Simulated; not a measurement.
# Iron, bcc under RPBE: ground state and equation of state, part 2 of 2

Aim: take iron in the bcc structure, relax it, solve it on a dense k-mesh, switch on spin-orbit coupling, then scale the cell to 7 volumes from 88 to 112 % of the relaxed one and try a fit of the equation of state. The k-meshes are 15×15×15 for the relaxation; 26×26×26 for the dense run; 16×16×16 for spin-orbit coupling; 26×26×26 for the volumes. The starting cell is the measured one, from the Crystallography Open Database.

DFT, RPBE, plane waves (420 eV) with PAW, scalar-relativistic. Earlier steps stand in the parts before.

### 6 Volume × 0.92

The input, input.yaml:

```yaml
crystal:
  lattice:
    - [-1.3529746988, 1.3529746988, 1.3529746988]
    - [1.3529746988, -1.3529746988, 1.3529746988]
    - [1.3529746988, 1.3529746988, -1.3529746988]
  atoms:
    - { symbol: Fe, position: [0.0, 0.0, 0.0] }
hamiltonian:
  xc: rpbe
  pseudopotentials:
    kind: paw
    paw:
      Fe: "pseudopotentials/Fe.paw"
basis:
  ecutwfc: 420
  fft_grid_basis: typed
kpoints:
  mp_grid: { grid: [26, 26, 26], shift: [0, 0, 0] }
magnetization:
  spin_polarized: false
scf:
  occupations: { method: fermi_dirac, width: 0.1 }
output:
  stress: true
```

What it wrote, cut to the lines that bear on the results:

```text
[...]
Pseudopotentials: kind: paw
Pseudopotential: Fe, paw, valence charge 16, recommended cutoff 420 eV (normal), <dir>
Functional definition: RPBE
[...]
Crystal: 1 atoms, lattice volume = 9.907 Å³
Basis set: ecut = 420 eV, 201 PW (Γ)
Bands: 12, of which v1, the nominal top of the filled ones, is band 8 counted from 1 (7 counted from 0)
Symmetry: 48 space group operations
Space group: Im-3m (ITA 229), of the structure as read, at distance tolerance 2.1e-5 Å
k-points: 511 of 17576
[...]
SCF iter   1: F=—  HF=-4484.719910 eV  |F-HF|=—  |Δ(HF+E_count)|=         —  Δρ=3.79e-3  dr2=3.28e-4  ethr=1.77e-3  ⟨swp⟩=4.9  Hψ=32792  notcnv=0
[...]
SCF iter   6: F=-4484.719696 eV  HF=-4484.719696 eV  |F-HF|=2.79e-10  |Δ(HF+E_count)|=   4.14e-9  Δρ=1.75e-6  dr2=1.91e-10  ethr=7.53e-11  ⟨swp⟩=2.8  Hψ=21903  notcnv=0
[...]
SCF converged after 6 iterations
Free energy (F): -4484.719696 eV
[...]
E sigma→0 (E₀):  -4484.671460 eV
Entropy (-TS):   -0.096472 eV (-96.472 meV/atom)
Fermi energy:    22.097223 eV
[...]
--- Stress (GPa, compression-positive) ---
       24.929940       0.000000       0.000000
        0.000000      24.929940       0.000000
        0.000000       0.000000      24.929940
  P = ⅓ Tr σ = 24.9299 GPa (249.299 kbar)
```

It took 6.5 s on 1 thread of an x86-64 CPU, shared host; peak memory 0.55 GiB.

### 7 Volume × 0.96

input.yaml, as its differences from that of step 6:

```diff
@@ -2,5 +2,5 @@
   lattice:
-    - [-1.3529746988, 1.3529746988, 1.3529746988]
-    - [1.3529746988, -1.3529746988, 1.3529746988]
-    - [1.3529746988, 1.3529746988, -1.3529746988]
+    - [-1.3723055204, 1.3723055204, 1.3723055204]
+    - [1.3723055204, -1.3723055204, 1.3723055204]
+    - [1.3723055204, 1.3723055204, -1.3723055204]
   atoms:
```

What it wrote, cut to the lines that bear on the results:

```text
[...]
[... 3 set-up lines as earlier in the session ...]
[...]
Crystal: 1 atoms, lattice volume = 10.337 Å³
Basis set: ecut = 420 eV, 201 PW (Γ)
Bands: 12, of which v1, the nominal top of the filled ones, is band 8 counted from 1 (7 counted from 0)
[... 2 set-up lines as earlier in the session ...]
k-points: 511 of 17576
[...]
SCF iter   1: F=—  HF=-4484.767554 eV  |F-HF|=—  |Δ(HF+E_count)|=         —  Δρ=3.58e-3  dr2=2.93e-4  ethr=1.77e-3  ⟨swp⟩=4.8  Hψ=32165  notcnv=0
[...]
SCF iter   6: F=-4484.767404 eV  HF=-4484.767404 eV  |F-HF|=0.00e0  |Δ(HF+E_count)|=  1.22e-10  Δρ=1.53e-7  dr2=4.37e-13  ethr=1.00e-12  ⟨swp⟩=1.5  Hψ=18193  notcnv=0
[...]
SCF converged after 6 iterations
Free energy (F): -4484.767404 eV
[...]
E sigma→0 (E₀):  -4484.716214 eV
Entropy (-TS):   -0.102379 eV (-102.379 meV/atom)
Fermi energy:    21.008890 eV
[...]
--- Stress (GPa, compression-positive) ---
       11.095931       0.000000       0.000000
       -0.000000      11.095931       0.000000
       -0.000000       0.000000      11.095931
  P = ⅓ Tr σ = 11.0959 GPa (110.959 kbar)
```

Run time: 6.7 s. Hardware: 1 thread of an x86-64 CPU, shared host; peak memory 0.56 GiB.

### 8 Volume × 1.0

input.yaml, as its differences from that of step 7:

```diff
@@ -2,5 +2,5 @@
   lattice:
-    - [-1.3723055204, 1.3723055204, 1.3723055204]
-    - [1.3723055204, -1.3723055204, 1.3723055204]
-    - [1.3723055204, 1.3723055204, -1.3723055204]
+    - [-1.3911065625, 1.3911065625, 1.3911065625]
+    - [1.3911065625, -1.3911065625, 1.3911065625]
+    - [1.3911065625, 1.3911065625, -1.3911065625]
   atoms:
```

What it wrote, cut to the lines that bear on the results:

```text
[...]
[... 3 set-up lines as earlier in the session ...]
[...]
Crystal: 1 atoms, lattice volume = 10.768 Å³
Basis set: ecut = 420 eV, 201 PW (Γ)
Bands: 12, of which v1, the nominal top of the filled ones, is band 8 counted from 1 (7 counted from 0)
[... 2 set-up lines as earlier in the session ...]
k-points: 511 of 17576
[...]
SCF iter   1: F=—  HF=-4484.781990 eV  |F-HF|=—  |Δ(HF+E_count)|=         —  Δρ=4.45e-3  dr2=8.24e-4  ethr=1.77e-3  ⟨swp⟩=4.8  Hψ=31771  notcnv=0
[...]
SCF iter   6: F=-4484.781833 eV  HF=-4484.781833 eV  |F-HF|=9.09e-13  |Δ(HF+E_count)|=  9.09e-12  Δρ=1.39e-7  dr2=8.55e-13  ethr=1.00e-12  ⟨swp⟩=1.4  Hψ=17547  notcnv=0
[...]
SCF converged after 6 iterations
Free energy (F): -4484.781833 eV
[...]
E sigma→0 (E₀):  -4484.727686 eV
Entropy (-TS):   -0.108294 eV (-108.294 meV/atom)
Fermi energy:    20.005941 eV
[...]
--- Stress (GPa, compression-positive) ---
        0.060967       0.000000       0.000000
       -0.000000       0.060967      -0.000000
        0.000000      -0.000000       0.060967
  P = ⅓ Tr σ = 0.0610 GPa (0.610 kbar)
```

Run time: 5.3 s. Hardware: 1 thread of an x86-64 CPU, shared host; peak memory 0.56 GiB.

### 9 Volume × 1.04

input.yaml, as its differences from that of step 8:

```diff
@@ -2,5 +2,5 @@
   lattice:
-    - [-1.3911065625, 1.3911065625, 1.3911065625]
-    - [1.3911065625, -1.3911065625, 1.3911065625]
-    - [1.3911065625, 1.3911065625, -1.3911065625]
+    - [-1.4094126955, 1.4094126955, 1.4094126955]
+    - [1.4094126955, -1.4094126955, 1.4094126955]
+    - [1.4094126955, 1.4094126955, -1.4094126955]
   atoms:
```

What it wrote, cut to the lines that bear on the results:

```text
[...]
[... 3 set-up lines as earlier in the session ...]
[...]
Crystal: 1 atoms, lattice volume = 11.199 Å³
Basis set: ecut = 420 eV, 225 PW (Γ)
Bands: 12, of which v1, the nominal top of the filled ones, is band 8 counted from 1 (7 counted from 0)
[... 2 set-up lines as earlier in the session ...]
k-points: 511 of 17576
[...]
SCF iter   1: F=—  HF=-4484.769923 eV  |F-HF|=—  |Δ(HF+E_count)|=         —  Δρ=5.22e-3  dr2=1.42e-3  ethr=1.77e-3  ⟨swp⟩=4.7  Hψ=31257  notcnv=0
[...]
SCF iter   6: F=-4484.769715 eV  HF=-4484.769715 eV  |F-HF|=0.00e0  |Δ(HF+E_count)|=  2.55e-11  Δρ=2.00e-7  dr2=1.41e-12  ethr=1.00e-12  ⟨swp⟩=1.1  Hψ=18339  notcnv=0
[...]
SCF converged after 6 iterations
Free energy (F): -4484.769715 eV
[...]
E sigma→0 (E₀):  -4484.712621 eV
Entropy (-TS):   -0.114189 eV (-114.189 meV/atom)
Fermi energy:    19.078941 eV
[...]
--- Stress (GPa, compression-positive) ---
       -8.736247       0.000000      -0.000000
        0.000000      -8.736247       0.000000
       -0.000000      -0.000000      -8.736247
  P = ⅓ Tr σ = -8.7362 GPa (-87.362 kbar)
```

Run time: 5.8 s. Hardware: 1 thread of an x86-64 CPU, shared host; peak memory 0.56 GiB.

### 10 Volume × 1.08

input.yaml, as its differences from that of step 9:

```diff
@@ -2,5 +2,5 @@
   lattice:
-    - [-1.4094126955, 1.4094126955, 1.4094126955]
-    - [1.4094126955, -1.4094126955, 1.4094126955]
-    - [1.4094126955, 1.4094126955, -1.4094126955]
+    - [-1.4272552567, 1.4272552567, 1.4272552567]
+    - [1.4272552567, -1.4272552567, 1.4272552567]
+    - [1.4272552567, 1.4272552567, -1.4272552567]
   atoms:
```

What it wrote, cut to the lines that bear on the results:

```text
[...]
[... 3 set-up lines as earlier in the session ...]
[...]
Crystal: 1 atoms, lattice volume = 11.630 Å³
Basis set: ecut = 420 eV, 225 PW (Γ)
Bands: 12, of which v1, the nominal top of the filled ones, is band 8 counted from 1 (7 counted from 0)
[... 2 set-up lines as earlier in the session ...]
k-points: 511 of 17576
[...]
SCF iter   1: F=—  HF=-4484.736669 eV  |F-HF|=—  |Δ(HF+E_count)|=         —  Δρ=5.70e-3  dr2=1.88e-3  ethr=1.77e-3  ⟨swp⟩=4.7  Hψ=30849  notcnv=0
[...]
SCF iter   6: F=-4484.736444 eV  HF=-4484.736444 eV  |F-HF|=0.00e0  |Δ(HF+E_count)|=  9.09e-11  Δρ=2.43e-7  dr2=1.14e-12  ethr=1.28e-12  ⟨swp⟩=1.2  Hψ=17275  notcnv=0
[...]
SCF converged after 6 iterations
Free energy (F): -4484.736444 eV
[...]
E sigma→0 (E₀):  -4484.676424 eV
Entropy (-TS):   -0.120041 eV (-120.041 meV/atom)
Fermi energy:    18.219764 eV
[...]
--- Stress (GPa, compression-positive) ---
      -15.736418      -0.000000      -0.000000
        0.000000     -15.736418      -0.000000
       -0.000000      -0.000000     -15.736418
  P = ⅓ Tr σ = -15.7364 GPa (-157.364 kbar)
```

Wall time 6.7 s (1 thread of an x86-64 CPU, shared host); peak memory 0.57 GiB.

### 11 Volume × 1.12

input.yaml, as its differences from that of step 10:

```diff
@@ -2,5 +2,5 @@
   lattice:
-    - [-1.4272552567, 1.4272552567, 1.4272552567]
-    - [1.4272552567, -1.4272552567, 1.4272552567]
-    - [1.4272552567, 1.4272552567, -1.4272552567]
+    - [-1.4446625242, 1.4446625242, 1.4446625242]
+    - [1.4446625242, -1.4446625242, 1.4446625242]
+    - [1.4446625242, 1.4446625242, -1.4446625242]
   atoms:
```

What it wrote, cut to the lines that bear on the results:

```text
[...]
[... 3 set-up lines as earlier in the session ...]
[...]
Crystal: 1 atoms, lattice volume = 12.060 Å³
Basis set: ecut = 420 eV, 225 PW (Γ)
Bands: 12, of which v1, the nominal top of the filled ones, is band 8 counted from 1 (7 counted from 0)
[... 2 set-up lines as earlier in the session ...]
k-points: 511 of 17576
[...]
SCF iter   1: F=—  HF=-4484.686588 eV  |F-HF|=—  |Δ(HF+E_count)|=         —  Δρ=6.00e-3  dr2=2.20e-3  ethr=1.77e-3  ⟨swp⟩=4.6  Hψ=30573  notcnv=0
[...]
SCF iter   6: F=-4484.686375 eV  HF=-4484.686375 eV  |F-HF|=0.00e0  |Δ(HF+E_count)|=  2.04e-10  Δρ=1.65e-7  dr2=5.32e-13  ethr=1.05e-12  ⟨swp⟩=1.4  Hψ=16752  notcnv=0
[...]
SCF converged after 6 iterations
Free energy (F): -4484.686375 eV
[...]
E sigma→0 (E₀):  -4484.623459 eV
Entropy (-TS):   -0.125832 eV (-125.832 meV/atom)
Fermi energy:    17.421378 eV
[...]
--- Stress (GPa, compression-positive) ---
      -21.292843       0.000000      -0.000000
       -0.000000     -21.292843       0.000000
        0.000000       0.000000     -21.292843
  P = ⅓ Tr σ = -21.2928 GPa (-212.928 kbar)
```

Wall time 4.8 s (1 thread of an x86-64 CPU, shared host); peak memory 0.56 GiB.

### 12 Energy and pressure against volume

All volumes keep the relaxed shape and fractional coordinates.

```tsv
V (Å³/atom)	E − E₀ (meV/atom)	P from the stress (GPa)	P from the fit (GPa)
9.476	142.9	42.28	41.25
9.907	56.3	24.93	23.82
10.337	11.6	11.10	9.98
10.768	0.1	0.06	-1.04
11.199	15.2	-8.74	-9.82
11.630	51.4	-15.74	-16.82
12.060	104.3	-21.29	-22.40
```

A third-order Birch-Murnaghan fit gives V₀ = 10.723 Å³/atom, B₀ = 250 GPa and B₀′ = 4.6; it misses no point by more than 0.03 meV/atom.

Fit and stress differ a little: one follows E(σ → 0), the other the smeared free energy.

### 13 Summary of results

What follows sums up all 2 parts.

```
                      quantity                         value
space group (spins left aside)               Im-3m (No. 229)
             conventional cell                   a = 2.782 Å
                        volume                10.768 Å³/atom
             shortest distance                       2.409 Å
   against the measured volume       -8.6 % (11.777 Å³/atom)
               gap on the mesh  none (levels filled in part)
relative to bcc, ferromagnetic                 +544 meV/atom
                   V₀, B₀, B₀′  10.723 Å³/atom, 250 GPa, 4.6
```

**Reading.** The relaxed volume lies 8.6 % below the measured cell. Real iron is ferromagnetic, and a cell without moments comes out smaller. The same structure in its ferromagnetic state, relaxed in a run of its own, lies 544 meV/atom lower. No gap shows: it is a metal or semimetal at this level. Totals with and without spin-orbit coupling (-0.20 eV/atom apart) can't be read as binding, since the two-component data shift the zero of energy. B₀ comes out at 250 GPa, too stiff, partly because the moments are missing.
